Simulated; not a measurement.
# Computed properties of TlCl

TlCl:
```cif
data_ClTl
_chemical_formula_sum 'Tl1 Cl1'
_space_group_name_H-M_alt 'Pm-3m'
_space_group_IT_number 221
_space_group_name_Hall '-P 4 2 3'
_cell_length_a 3.83042
_cell_length_b 3.83042
_cell_length_c 3.83042
_cell_angle_alpha 90.000
_cell_angle_beta 90.000
_cell_angle_gamma 90.000
loop_
_atom_site_label
_atom_site_type_symbol
_atom_site_symmetry_multiplicity
_atom_site_Wyckoff_symbol
_atom_site_fract_x
_atom_site_fract_y
_atom_site_fract_z
_atom_site_occupancy
Tl1 Tl 1 a 0.00000 0.00000 0.00000 1
Cl1 Cl 1 b 0.50000 0.50000 0.50000 1
```

Space group Pm-3m (No. 221), CsCl type; conventional cell a = b = c = 3.8304 Å, α = β = γ = 90.00°.

Method: r²SCAN+D4 (plane waves, PAW). Geometry: relaxed at this level of theory. Other levels are named where they apply.

**Cell and energy**

| Item | Result |
|---|---|
| Volume per atom | 28.10 Å³ |
| Density | 7.09 g/cm³ |
| Formation energy from the elements (no fitted shifts) | -1.14 eV/atom |

**Electronic structure**

| Item | Value |
|---|---|
| Band gap | 2.49 eV (direct) |
| Valence-band maximum | at X |
| Conduction-band minimum | at X (3 equivalent valleys) |
| Electron effective mass | 0.18, 0.31, 0.31 mₑ (principal values) |
| Electron effective mass with spin–orbit coupling | 0.33 mₑ (isotropic) |
| Hole effective mass | 0.29, 0.59, 0.59 mₑ (principal values) |
| Hole effective mass with spin–orbit coupling | 0.28, 0.58, 0.58 mₑ (principal values) |
| HSE06 gap on the r²SCAN+D4 cell | 2.82 eV |
| Gap with spin–orbit coupling | 1.93 eV |

**Dielectric response**

| Quantity | Value |
|---|---|
| Electronic dielectric constant ε∞ (DFPT) | 4.97 |
| Static dielectric constant ε0 (ions relaxed, cell fixed) | 53.6 |
| Born charges (a third of the trace) | Tl +2.03, Cl -2.03 e |

**Phonons**

| Quantity | Result |
|---|---|
| Highest zone-centre frequency (without LO–TO term) | 50 cm⁻¹ |
| Zone-centre stability | no imaginary mode at Γ |
| Dynamical stability on the path | stable (no imaginary branch) |
| Zero-point energy | 13.2 meV/atom |
| Vibrational entropy at 300 K | 57.2 J/(K·mol of atoms) |

**Charges**

| Quantity | Value |
|---|---|
| Bader charges | Tl +0.73, Cl -0.73 e |

Measured values beside these (the calculation is for a static lattice, so differences also hold thermal and zero-point effects unless the basis says static lattice):

| quantity | measured | r²SCAN+D4 | basis and source |
|---|---|---|---|
| ε∞ | 4.76 | 4.97 | room temperature; 300 K; as given in arXiv:1907.03971 |
| ε0 | 32.6 | 53.6 | room temperature; 300 K; as given in arXiv:1907.03971 |
| ΔH_f (eV/atom) | -1.06 | -1.14 | room temperature; 298 K; as given in Amanda Wang, Ryan Kingsbury, Matthew McDermott et al., Scientific Reports (2021), doi:10.1038/s41598-021-94550-5 |

Symmetry was held in the r²SCAN+D4 relaxation. The references are the lowest solids computed at this level, not always the standard phases (solids in place of the gases). Spin–orbit coupling is left out wherever it is not named.

Potentials: the later of the program's two PAW sets.
